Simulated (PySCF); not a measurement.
# From one method to the next for SH, part 2 of 3

PySCF 2.14.0; each run moves one setting of the base script, with the edits that it forces.

## (3) Hcth407 (UKS)

Run 1 changes functional: none (Hartree–Fock) → hcth407; SCF type: UHF → UKS.

input.py reads:

```python
from pyscf import gto, dft

mol = gto.M(
    atom='H 0 0 0; S 0 0 1.24',
    basis='def2-tzvpp',
    charge=0,
    spin=1,
    verbose=4,
)
mf = dft.UKS(mol, xc='hcth407')
mf.kernel()
mf.analyze()
print('orbital energies (hartree):', [e[max(0, n-3):n+3].round(4) for e, n in zip(mf.mo_energy, mol.nelec)])
```

Launch:

```sh
$ OMP_NUM_THREADS=1 python input.py
```

The log of the run:

```text
PySCF version 2.14.0

[INPUT] verbose = 4
[INPUT] num. atoms = 2
[INPUT] num. electrons = 17
[INPUT] charge = 0
[INPUT] spin (= nelec alpha-beta = 2S) = 1
[INPUT] symmetry False subgroup None
[INPUT] Mole.unit = angstrom
[INPUT] Symbol           X                Y                Z      unit          X                Y                Z       unit  Magmom
[INPUT]  1 H      0.000000000000   0.000000000000   0.000000000000 AA    0.000000000000   0.000000000000   0.000000000000 Bohr   0.0
[INPUT]  2 S      0.000000000000   0.000000000000   1.240000000000 AA    0.000000000000   0.000000000000   2.343260394461 Bohr   0.0

nuclear repulsion = 6.82809304412903
number of shells = 20
number of NR pGTOs = 79
number of NR cGTOs = 56
basis = def2-tzvpp
ecp = {}

******** <class 'pyscf.dft.uks.UKS'> ********
method = UKS
initial guess = minao
damping factor = 0
level_shift factor = 0
DIIS = <class 'pyscf.scf.diis.CDIIS'>
diis_start_cycle = 1
diis_space = 8
diis_damp = 0
SCF conv_tol = 1e-09
SCF conv_tol_grad = None
SCF max_cycles = 50
direct_scf = True
direct_scf_tol = 1e-13
number electrons alpha = 9  beta = 8
XC library pyscf.dft.libxc version 7.0.0
    S. Lehtola, C. Steigemann, M. J.T. Oliveira, and M. A.L. Marques.,  SoftwareX 7, 1–5 (2018)
XC functionals = hcth407
    A. D. Boese and N. C. Handy.,  J. Chem. Phys. 114, 5497 (2001)
radial grids:
    Treutler-Ahlrichs [JCP 102, 346 (1995); DOI:10.1063/1.469408] (M4) radial grids

becke partition: Becke, JCP 88, 2547 (1988); DOI:10.1063/1.454033
pruning grids: <function nwchem_prune>
grids dens level: 3
symmetrized grids: False
atomic radii adjust function: <function treutler_atomic_radii_adjust>
small_rho_cutoff = 0
Set gradient conv threshold to 3.16228e-05
tot grids = 28688
init E= -398.792255003223
[... the frontier-level lines of each cycle are left out ...]

cycle= 1 E= -398.798232877627  delta_E= -0.00598  |g|= 0.106  |ddm|= 0.736
cycle= 2 E= -398.786638956348  delta_E= 0.0116  |g|= 0.162  |ddm|= 0.799
cycle= 3 E= -398.804479146894  delta_E= -0.0178  |g|= 0.046  |ddm|= 0.764
cycle= 4 E= -398.805605153854  delta_E= -0.00113  |g|= 0.0298  |ddm|= 0.046
cycle= 5 E= -398.806030608078  delta_E= -0.000425  |g|= 0.0161  |ddm|= 0.0217
cycle= 6 E= -398.806214255858  delta_E= -0.000184  |g|= 0.00436  |ddm|= 0.0174
cycle= 7 E= -398.806227417652  delta_E= -1.32e-05  |g|= 0.00158  |ddm|= 0.00537
cycle= 8 E= -398.806228952097  delta_E= -1.53e-06  |g|= 0.000312  |ddm|= 0.00162
cycle= 9 E= -398.806229023046  delta_E= -7.09e-08  |g|= 2.22e-05  |ddm|= 0.000463
cycle= 10 E= -398.8062290235  delta_E= -4.54e-10  |g|= 3.8e-06  |ddm|= 4.65e-05
Extra cycle  E= -398.806229023517  delta_E= -1.65e-11  |g|= 3.32e-06  |ddm|= 1.21e-05
converged SCF energy = -398.806229023517  <S^2> = 0.75579691  2S+1 = 2.0057885
**** SCF Summaries ****
Total Energy =                        -398.806229023516948
Nuclear Repulsion Energy =               6.828093044129034
One-electron Energy =                 -564.266400015718773
Two-electron Energy =                  158.632077948072777
Two-electron Coulomb Energy =          184.782734233169180
DFT Exchange-Correlation Energy =      -26.150656285096417
**** MO energy ****
                             alpha | beta                alpha | beta
MO #1   energy= -88.0036763244803  | -87.9981309741707  occ= 1 | 1
MO #2   energy= -7.74385694288897  | -7.741079808227    occ= 1 | 1
MO #3   energy= -5.77814291382725  | -5.76763418230388  occ= 1 | 1
MO #4   energy= -5.76960880120104  | -5.76589592750825  occ= 1 | 1
MO #5   energy= -5.76046968944118  | -5.75668092502704  occ= 1 | 1
MO #6   energy= -0.697265038315354 | -0.654885254501135 occ= 1 | 1
MO #7   energy= -0.389182124301207 | -0.369370192517305 occ= 1 | 1
MO #8   energy= -0.295893397881329 | -0.229356532312566 occ= 1 | 1
MO #9   energy= -0.249286002968205 | -0.217418138371113 occ= 1 | 0
MO #10  energy= 0.00146804567557979 | 0.0119869335841578 occ= 0 | 0
MO #11  energy= 0.126192026622491  | 0.125190506349799  occ= 0 | 0
MO #12  energy= 0.227089152572056  | 0.211849760747636  occ= 0 | 0
MO #13  energy= 0.241314490920363  | 0.249662732871934  occ= 0 | 0
MO #14  energy= 0.248021232083101  | 0.250281839802027  occ= 0 | 0
MO #15  energy= 0.248923749914695  | 0.269429435113456  occ= 0 | 0
MO #16  energy= 0.260333426086204  | 0.28015629926967   occ= 0 | 0
MO #17  energy= 0.272871293324922  | 0.325318162056888  occ= 0 | 0
MO #18  energy= 0.276946542264348  | 0.326229404531923  occ= 0 | 0
MO #19  energy= 0.478088323165135  | 0.486379063199287  occ= 0 | 0
MO #20  energy= 0.600195657487085  | 0.610078772114406  occ= 0 | 0
MO #21  energy= 0.805417471785319  | 0.824614198756694  occ= 0 | 0
MO #22  energy= 0.822933925819408  | 0.825217725681486  occ= 0 | 0
MO #23  energy= 1.12605650588272   | 1.14568590993151   occ= 0 | 0
MO #24  energy= 1.31145514233059   | 1.3508166503434    occ= 0 | 0
MO #25  energy= 1.33465894909909   | 1.35368448903803   occ= 0 | 0
MO #26  energy= 1.33654405972109   | 1.37521248311805   occ= 0 | 0
MO #27  energy= 1.34132408408086   | 1.37754535200412   occ= 0 | 0
MO #28  energy= 1.516039049634     | 1.53768359703378   occ= 0 | 0
MO #29  energy= 1.51671999071591   | 1.56607068417261   occ= 0 | 0
MO #30  energy= 1.52805173542215   | 1.57456324244835   occ= 0 | 0
MO #31  energy= 1.53622110208715   | 1.61354530433943   occ= 0 | 0
MO #32  energy= 1.5362638458614    | 1.61556601200861   occ= 0 | 0
MO #33  energy= 1.654776071666     | 1.67567430210278   occ= 0 | 0
MO #34  energy= 1.66436887944382   | 1.71741731212004   occ= 0 | 0
MO #35  energy= 1.7026442038008    | 1.73896647805629   occ= 0 | 0
MO #36  energy= 1.82469089877615   | 1.86929630614929   occ= 0 | 0
MO #37  energy= 1.85827009996842   | 1.88278943799092   occ= 0 | 0
MO #38  energy= 2.06666697680934   | 2.07175991926209   occ= 0 | 0
MO #39  energy= 2.53299500393453   | 2.54597859152494   occ= 0 | 0
MO #40  energy= 3.23445759946504   | 3.24211408112121   occ= 0 | 0
MO #41  energy= 3.23474493778068   | 3.24309790041084   occ= 0 | 0
MO #42  energy= 3.52359860304812   | 3.53196642256975   occ= 0 | 0
MO #43  energy= 3.53477643983382   | 3.53287104883422   occ= 0 | 0
MO #44  energy= 3.94350068066081   | 3.94376617479346   occ= 0 | 0
MO #45  energy= 3.96251119659596   | 3.97345680722587   occ= 0 | 0
MO #46  energy= 3.97528896800216   | 3.97407012005264   occ= 0 | 0
MO #47  energy= 4.66802409292769   | 4.66902504114576   occ= 0 | 0
MO #48  energy= 6.47251372126265   | 6.48385631629199   occ= 0 | 0
MO #49  energy= 6.47255171090398   | 6.48566529060917   occ= 0 | 0
MO #50  energy= 6.60435062265041   | 6.6209254367664    occ= 0 | 0
MO #51  energy= 6.62556403176768   | 6.62872897774363   occ= 0 | 0
MO #52  energy= 6.88179531404672   | 6.89001640591531   occ= 0 | 0
MO #53  energy= 8.58329166222235   | 8.61840671958053   occ= 0 | 0
MO #54  energy= 8.61186147860378   | 8.62040520241702   occ= 0 | 0
MO #55  energy= 9.03549112240784   | 9.04783410560388   occ= 0 | 0
MO #56  energy= 20.0310096458588   | 20.0396562137419   occ= 0 | 0

To work with the spin densities directly, `use mulliken_meta_spin()` only printing them here.

 ** Mulliken spin pop alpha/beta on meta-lowdin orthogonal AOs **
 ** Mulliken Spin Density (per AO)  **
spin_pop of  0 H 1s       -0.02461
spin_pop of  0 H 2s        0.00041
spin_pop of  0 H 3s        0.00003
spin_pop of  0 H 2px      -0.00009
spin_pop of  0 H 2py       0.00087
spin_pop of  0 H 2pz       0.00017
spin_pop of  0 H 3px       0.00000
spin_pop of  0 H 3py       0.00002
spin_pop of  0 H 3pz      -0.00005
spin_pop of  0 H 3dxy      0.00000
spin_pop of  0 H 3dyz      0.00006
spin_pop of  0 H 3dz^2    -0.00002
spin_pop of  0 H 3dxz      0.00002
spin_pop of  0 H 3dx2-y2    0.00001
spin_pop of  1 S 1s       -0.00000
spin_pop of  1 S 2s        0.00001
spin_pop of  1 S 3s        0.01642
spin_pop of  1 S 4s       -0.00031
spin_pop of  1 S 5s       -0.00000
spin_pop of  1 S 2px      -0.00000
spin_pop of  1 S 2py       0.00008
spin_pop of  1 S 2pz      -0.00000
spin_pop of  1 S 3px       0.00706
spin_pop of  1 S 3py       0.98940
spin_pop of  1 S 3pz       0.00494
spin_pop of  1 S 4px      -0.00064
spin_pop of  1 S 4py       0.00092
spin_pop of  1 S 4pz       0.00149
spin_pop of  1 S 5px      -0.00000
spin_pop of  1 S 5py       0.00002
spin_pop of  1 S 5pz      -0.00002
spin_pop of  1 S 6px      -0.00010
spin_pop of  1 S 6py       0.00002
spin_pop of  1 S 6pz       0.00006
spin_pop of  1 S 3dxy      0.00003
spin_pop of  1 S 3dyz      0.00154
spin_pop of  1 S 3dz^2     0.00088
spin_pop of  1 S 3dxz      0.00050
spin_pop of  1 S 3dx2-y2    0.00092
spin_pop of  1 S 4dxy     -0.00000
spin_pop of  1 S 4dyz      0.00002
spin_pop of  1 S 4dz^2    -0.00008
spin_pop of  1 S 4dxz     -0.00000
spin_pop of  1 S 4dx2-y2   -0.00001
spin_pop of  1 S 5dxy      0.00000
spin_pop of  1 S 5dyz      0.00003
spin_pop of  1 S 5dz^2    -0.00003
spin_pop of  1 S 5dxz      0.00000
spin_pop of  1 S 5dx2-y2    0.00000
spin_pop of  1 S 4f-3      0.00019
spin_pop of  1 S 4f-2      0.00000
spin_pop of  1 S 4f-1      0.00001
spin_pop of  1 S 4f+0     -0.00028
spin_pop of  1 S 4f+1     -0.00011
spin_pop of  1 S 4f+2      0.00006
spin_pop of  1 S 4f+3      0.00018
 ** Mulliken Spin Density (per atom)  **
spin density of  0 H =     -0.02319
spin density of  1 S =      1.02319
 ** Mulliken pop alpha/beta on meta-lowdin orthogonal AOs **
 ** Mulliken pop       alpha | beta **
pop of  0 H 1s        0.42170 | 0.44632
pop of  0 H 2s        0.00786 | 0.00744
pop of  0 H 3s        0.00136 | 0.00133
pop of  0 H 2px       0.00120 | 0.00128
pop of  0 H 2py       0.00088 | 0.00001
pop of  0 H 2pz       0.00270 | 0.00254
pop of  0 H 3px       0.00001 | 0.00001
pop of  0 H 3py       0.00002 | 0.00000
pop of  0 H 3pz       0.00026 | 0.00031
pop of  0 H 3dxy      0.00000 | 0.00000
pop of  0 H 3dyz      0.00006 | 0.00000
pop of  0 H 3dz^2     0.00047 | 0.00049
pop of  0 H 3dxz      0.00004 | 0.00002
pop of  0 H 3dx2-y2    0.00001 | 0.00000
pop of  1 S 1s        0.99999 | 0.99999
pop of  1 S 2s        0.99987 | 0.99986
pop of  1 S 3s        0.91575 | 0.89934
pop of  1 S 4s        0.00294 | 0.00325
pop of  1 S 5s        0.00009 | 0.00009
pop of  1 S 2px       0.99997 | 0.99998
pop of  1 S 2py       0.99997 | 0.99989
pop of  1 S 2pz       0.99995 | 0.99996
pop of  1 S 3px       0.99688 | 0.98982
pop of  1 S 3py       0.99630 | 0.00690
pop of  1 S 3pz       0.63087 | 0.62593
pop of  1 S 4px       0.00002 | 0.00066
pop of  1 S 4py       0.00093 | 0.00001
pop of  1 S 4pz       0.00635 | 0.00486
pop of  1 S 5px       0.00002 | 0.00003
pop of  1 S 5py       0.00003 | 0.00001
pop of  1 S 5pz       0.00024 | 0.00026
pop of  1 S 6px       0.00003 | 0.00013
pop of  1 S 6py       0.00002 | 0.00000
pop of  1 S 6pz       0.00012 | 0.00006
pop of  1 S 3dxy      0.00003 | 0.00001
pop of  1 S 3dyz      0.00155 | 0.00001
pop of  1 S 3dz^2     0.00783 | 0.00695
pop of  1 S 3dxz      0.00148 | 0.00098
pop of  1 S 3dx2-y2    0.00113 | 0.00021
pop of  1 S 4dxy      0.00000 | 0.00000
pop of  1 S 4dyz      0.00002 | 0.00000
pop of  1 S 4dz^2     0.00008 | 0.00015
pop of  1 S 4dxz      0.00002 | 0.00002
pop of  1 S 4dx2-y2    0.00000 | 0.00001
pop of  1 S 5dxy      0.00000 | 0.00000
pop of  1 S 5dyz      0.00003 | 0.00000
pop of  1 S 5dz^2     0.00003 | 0.00006
pop of  1 S 5dxz      0.00003 | 0.00002
pop of  1 S 5dx2-y2    0.00000 | 0.00000
pop of  1 S 4f-3      0.00019 | 0.00000
pop of  1 S 4f-2      0.00000 | 0.00000
pop of  1 S 4f-1      0.00001 | 0.00000
pop of  1 S 4f+0      0.00028 | 0.00056
pop of  1 S 4f+1      0.00009 | 0.00020
pop of  1 S 4f+2      0.00008 | 0.00002
pop of  1 S 4f+3      0.00021 | 0.00002
In total             9.00000 | 8.00000
 ** Mulliken atomic charges   ( Nelec_alpha | Nelec_beta ) **
charge of  0H =      0.10368  (     0.43657      0.45975 )
charge of  1S =     -0.10368  (     8.56343      7.54025 )
Dipole moment(X, Y, Z, Debye):  0.00000, -0.00000, -0.86418
orbital energies (hartree): [array([-0.3892, -0.2959, -0.2493,  0.0015,  0.1262,  0.2271]), array([-0.6549, -0.3694, -0.2294, -0.2174,  0.012 ,  0.1252])]
```

Wall time 2.4 s (1 thread of Arm Neoverse V1, shared host); peak memory 0.18 GiB.

This run: E(SCF) = -398.806229 Eh, 10 cycles, ⟨S²⟩ = 0.756, μ = 0.86 D.

## (4) CCSD(T)

Run 2 changes step after the SCF: analyze → ccsd(t); frozen orbitals: none → 5.

input.py reads:

```python
from pyscf import gto, scf, cc

mol = gto.M(
    atom='H 0 0 0; S 0 0 1.24',
    basis='def2-tzvpp',
    charge=0,
    spin=1,
    verbose=4,
)
mf = scf.UHF(mol)
mf.kernel()
mycc = cc.CCSD(mf, frozen=5)
mycc.kernel()
mycc.ccsd_t()
mf.dip_moment()
print('orbital energies (hartree):', [e[max(0, n-3):n+3].round(4) for e, n in zip(mf.mo_energy, mol.nelec)])
```

Launch:

```sh
$ OMP_NUM_THREADS=1 python input.py
```

The log of the run:

```text
PySCF version 2.14.0

[INPUT] verbose = 4
[INPUT] num. atoms = 2
[INPUT] num. electrons = 17
[INPUT] charge = 0
[INPUT] spin (= nelec alpha-beta = 2S) = 1
[INPUT] symmetry False subgroup None
[INPUT] Mole.unit = angstrom
[INPUT] Symbol           X                Y                Z      unit          X                Y                Z       unit  Magmom
[INPUT]  1 H      0.000000000000   0.000000000000   0.000000000000 AA    0.000000000000   0.000000000000   0.000000000000 Bohr   0.0
[INPUT]  2 S      0.000000000000   0.000000000000   1.240000000000 AA    0.000000000000   0.000000000000   2.343260394461 Bohr   0.0

nuclear repulsion = 6.82809304412903
number of shells = 20
number of NR pGTOs = 79
number of NR cGTOs = 56
basis = def2-tzvpp
ecp = {}

******** <class 'pyscf.scf.uhf.UHF'> ********
method = UHF
initial guess = minao
damping factor = 0
level_shift factor = 0
DIIS = <class 'pyscf.scf.diis.CDIIS'>
diis_start_cycle = 1
diis_space = 8
diis_damp = 0
SCF conv_tol = 1e-09
SCF conv_tol_grad = None
SCF max_cycles = 50
direct_scf = True
direct_scf_tol = 1e-13
number electrons alpha = 9  beta = 8
Set gradient conv threshold to 3.16228e-05
init E= -397.922303248593
[... the frontier-level lines of each cycle are left out ...]

cycle= 1 E= -398.076952204399  delta_E= -0.155  |g|= 0.141  |ddm|= 0.691
cycle= 2 E= -398.091663788518  delta_E= -0.0147  |g|= 0.0504  |ddm|= 0.128
cycle= 3 E= -398.093303126375  delta_E= -0.00164  |g|= 0.0186  |ddm|= 0.0454
cycle= 4 E= -398.093700997933  delta_E= -0.000398  |g|= 0.0054  |ddm|= 0.0245
cycle= 5 E= -398.093744802603  delta_E= -4.38e-05  |g|= 0.00153  |ddm|= 0.00895
cycle= 6 E= -398.093749212962  delta_E= -4.41e-06  |g|= 0.000576  |ddm|= 0.00283
cycle= 7 E= -398.09374992875  delta_E= -7.16e-07  |g|= 0.000236  |ddm|= 0.00119
cycle= 8 E= -398.093750050089  delta_E= -1.21e-07  |g|= 8.46e-05  |ddm|= 0.000567
cycle= 9 E= -398.093750066206  delta_E= -1.61e-08  |g|= 2.87e-05  |ddm|= 0.000234
cycle= 10 E= -398.093750068193  delta_E= -1.99e-09  |g|= 8.76e-06  |ddm|= 7.54e-05
cycle= 11 E= -398.09375006837  delta_E= -1.77e-10  |g|= 2.48e-06  |ddm|= 2.24e-05
Extra cycle  E= -398.093750068378  delta_E= -8.58e-12  |g|= 1.39e-06  |ddm|= 2.63e-06
converged SCF energy = -398.093750068378  <S^2> = 0.76382535  2S+1 = 2.0137779

******** <class 'pyscf.cc.uccsd.UCCSD'> ********
CC2 = 0
CCSD nocc = (np.int64(4), np.int64(3)), nmo = (51, 51)
frozen orbitals 5
max_cycle = 50
direct = 0
conv_tol = 1e-07
conv_tol_normt = 1e-06
diis_space = 6
diis_start_cycle = 0
diis_start_energy_diff = 1e+09
Init t2, MP2 energy = -0.151199021629824
Init E_corr(UCCSD) = -0.151199021631646
cycle = 1  E_corr(UCCSD) = -0.169607405325843  dE = -0.0184083837  norm(t1,t2) = 0.0467574
cycle = 2  E_corr(UCCSD) = -0.173903608543339  dE = -0.00429620322  norm(t1,t2) = 0.0161767
cycle = 3  E_corr(UCCSD) = -0.175985480532095  dE = -0.00208187199  norm(t1,t2) = 0.00720826
cycle = 4  E_corr(UCCSD) = -0.175926091390003  dE = 5.93891421e-05  norm(t1,t2) = 0.00140952
cycle = 5  E_corr(UCCSD) = -0.175909433791058  dE = 1.66575989e-05  norm(t1,t2) = 0.000418294
cycle = 6  E_corr(UCCSD) = -0.175917945431833  dE = -8.51164078e-06  norm(t1,t2) = 0.000162618
cycle = 7  E_corr(UCCSD) = -0.175917776296437  dE = 1.69135396e-07  norm(t1,t2) = 4.32698e-05
cycle = 8  E_corr(UCCSD) = -0.17591770954631  dE = 6.67501268e-08  norm(t1,t2) = 1.23289e-05
cycle = 9  E_corr(UCCSD) = -0.175917769315713  dE = -5.97694028e-08  norm(t1,t2) = 4.15791e-06
cycle = 10  E_corr(UCCSD) = -0.175917716140563  dE = 5.31751498e-08  norm(t1,t2) = 1.38811e-06
cycle = 11  E_corr(UCCSD) = -0.175917711549752  dE = 4.59081126e-09  norm(t1,t2) = 4.40128e-07
UCCSD converged
E(UCCSD) = -398.2696677799278  E_corr = -0.1759177115497516
UCCSD(T) correction = -0.00605840177123399
Dipole moment(X, Y, Z, Debye): -0.00000, -0.00000, -0.91717
orbital energies (hartree): [array([-0.567 , -0.47  , -0.4009,  0.1488,  0.29  ,  0.3847]), array([-0.916 , -0.5444, -0.3798,  0.0084,  0.1576,  0.3064])]
```

It took 4.8 s on 1 thread of Arm Neoverse V1, shared host.

This run: E(SCF) = -398.093750 Eh (no change), 11 cycles, E(CCSD) − E(SCF) = -0.17592 Eh, (T) = -0.00606 Eh, ⟨S²⟩ = 0.764, μ = 0.92 D (of the SCF density).

## (5) Gradient

Run 3 changes step after the SCF: analyze → gradient.

input.py reads:

```python
from pyscf import gto, scf

mol = gto.M(
    atom='H 0 0 0; S 0 0 1.24',
    basis='def2-tzvpp',
    charge=0,
    spin=1,
    verbose=4,
)
mf = scf.UHF(mol)
mf.kernel()
mf.nuc_grad_method().kernel()
mf.dip_moment()
print('orbital energies (hartree):', [e[max(0, n-3):n+3].round(4) for e, n in zip(mf.mo_energy, mol.nelec)])
```

Launch:

```sh
$ OMP_NUM_THREADS=1 python input.py
```

The log of the run:

```text
PySCF version 2.14.0

[INPUT] verbose = 4
[INPUT] num. atoms = 2
[INPUT] num. electrons = 17
[INPUT] charge = 0
[INPUT] spin (= nelec alpha-beta = 2S) = 1
[INPUT] symmetry False subgroup None
[INPUT] Mole.unit = angstrom
[INPUT] Symbol           X                Y                Z      unit          X                Y                Z       unit  Magmom
[INPUT]  1 H      0.000000000000   0.000000000000   0.000000000000 AA    0.000000000000   0.000000000000   0.000000000000 Bohr   0.0
[INPUT]  2 S      0.000000000000   0.000000000000   1.240000000000 AA    0.000000000000   0.000000000000   2.343260394461 Bohr   0.0

nuclear repulsion = 6.82809304412903
number of shells = 20
number of NR pGTOs = 79
number of NR cGTOs = 56
basis = def2-tzvpp
ecp = {}

******** <class 'pyscf.scf.uhf.UHF'> ********
method = UHF
initial guess = minao
damping factor = 0
level_shift factor = 0
DIIS = <class 'pyscf.scf.diis.CDIIS'>
diis_start_cycle = 1
diis_space = 8
diis_damp = 0
SCF conv_tol = 1e-09
SCF conv_tol_grad = None
SCF max_cycles = 50
direct_scf = True
direct_scf_tol = 1e-13
number electrons alpha = 9  beta = 8
Set gradient conv threshold to 3.16228e-05
init E= -397.922303248593
[... the frontier-level lines of each cycle are left out ...]

cycle= 1 E= -398.076952204399  delta_E= -0.155  |g|= 0.141  |ddm|= 0.691
cycle= 2 E= -398.091663788518  delta_E= -0.0147  |g|= 0.0504  |ddm|= 0.128
cycle= 3 E= -398.093303126375  delta_E= -0.00164  |g|= 0.0186  |ddm|= 0.0454
cycle= 4 E= -398.093700997933  delta_E= -0.000398  |g|= 0.0054  |ddm|= 0.0245
cycle= 5 E= -398.093744802603  delta_E= -4.38e-05  |g|= 0.00153  |ddm|= 0.00895
cycle= 6 E= -398.093749212962  delta_E= -4.41e-06  |g|= 0.000576  |ddm|= 0.00283
cycle= 7 E= -398.09374992875  delta_E= -7.16e-07  |g|= 0.000236  |ddm|= 0.00119
cycle= 8 E= -398.093750050089  delta_E= -1.21e-07  |g|= 8.46e-05  |ddm|= 0.000567
cycle= 9 E= -398.093750066206  delta_E= -1.61e-08  |g|= 2.87e-05  |ddm|= 0.000234
cycle= 10 E= -398.093750068193  delta_E= -1.99e-09  |g|= 8.76e-06  |ddm|= 7.54e-05
cycle= 11 E= -398.09375006837  delta_E= -1.77e-10  |g|= 2.48e-06  |ddm|= 2.24e-05
Extra cycle  E= -398.093750068378  delta_E= -8.58e-12  |g|= 1.39e-06  |ddm|= 2.63e-06
converged SCF energy = -398.093750068378  <S^2> = 0.76382535  2S+1 = 2.0137779

******** <class 'pyscf.grad.uhf.Gradients'> for <class 'pyscf.scf.uhf.UHF'> ********
unit = Eh/Bohr
--------------- UHF gradients ---------------
         x                y                z
0 H     0.0000000000     0.0000000000     0.0643448169
1 S    -0.0000000000    -0.0000000000    -0.0643448169
----------------------------------------------
Dipole moment(X, Y, Z, Debye): -0.00000, -0.00000, -0.91717
orbital energies (hartree): [array([-0.567 , -0.47  , -0.4009,  0.1488,  0.29  ,  0.3847]), array([-0.916 , -0.5444, -0.3798,  0.0084,  0.1576,  0.3064])]
```

It took 1.5 s on 1 thread of Arm Neoverse V1, shared host.

Result: E(SCF) = -398.093750 Eh (no change), 11 cycles, ⟨S²⟩ = 0.764, μ = 0.92 D, gradient on the second atom -0.0643 Eh/bohr.

[end of part 2 of 3]
